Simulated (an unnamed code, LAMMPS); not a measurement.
bcc Mo, bulk modulus B0

Reference value: 265 GPa (measured, zero-point energy and finite temperature contributions removed, sources range from 265 to 278; as tabulated in doi:10.1021/acs.jctc.3c00612).

Question: What do MEAM library.meam-Mo, LDA, BLYP, PBE, PBE-D4, r²SCAN, PBE0 give, and how far is each from the reference?

Answer: 
| level (code) | value (GPa) | cell (Å³/atom) | error (%) |
|---|---|---|---|
| MEAM library.meam-Mo (LAMMPS) | 265 | 15.63 | 0.0 |
| LDA (unnamed code) | 293 | 15.06 | +10.6 |
| BLYP (unnamed code) | 234 | 16.41 | -11.7 |
| PBE (unnamed code) | 259 | 15.79 | -2.3 |
| PBE-D4 (unnamed code) | 273 | 15.44 | +3.0 |
| r²SCAN (unnamed code) | 271 | 15.64 | +2.3 |
| PBE0 (unnamed code) | 292 | 15.45 | +10.2 |

Leaving aside MEAM library.meam-Mo, which can be fitted to such values or carry a doubt: Nearest, and too close to rank with a margin of 5.0 % (twice that across the reference) picked here for doubts on the reference and the settings: PBE (-2.3 %), r²SCAN (+2.3 %), PBE-D4 (+3.0 %). PBE0 (+10.2 %) and LDA (+10.6 %) are further off than r²SCAN and PBE-D4, which err to the same side, by more than the margin. Against PBE, which errs to the other side, these two can't be ranked. Within 15 %: LDA, BLYP, PBE, PBE-D4, r²SCAN, PBE0. The lowest first-principles rung that does so: DFT without exact exchange (LDA, BLYP, PBE, PBE-D4, r²SCAN).

Each level is taken at its own relaxed cell. Cutoffs and k meshes differ between the levels. The unnamed code's density-functional and Hartree–Fock values are scalar-relativistic unless marked +SOC, with PAW data made under PBE.

Empirical potentials (MEAM library.meam-Mo) are fitted to chosen data, which need not cover the solid at hand: agreement can be built in, and what lay outside the fit can be far off.

Differences are worked out from the printed values.

The unnamed code is a first-principles code.
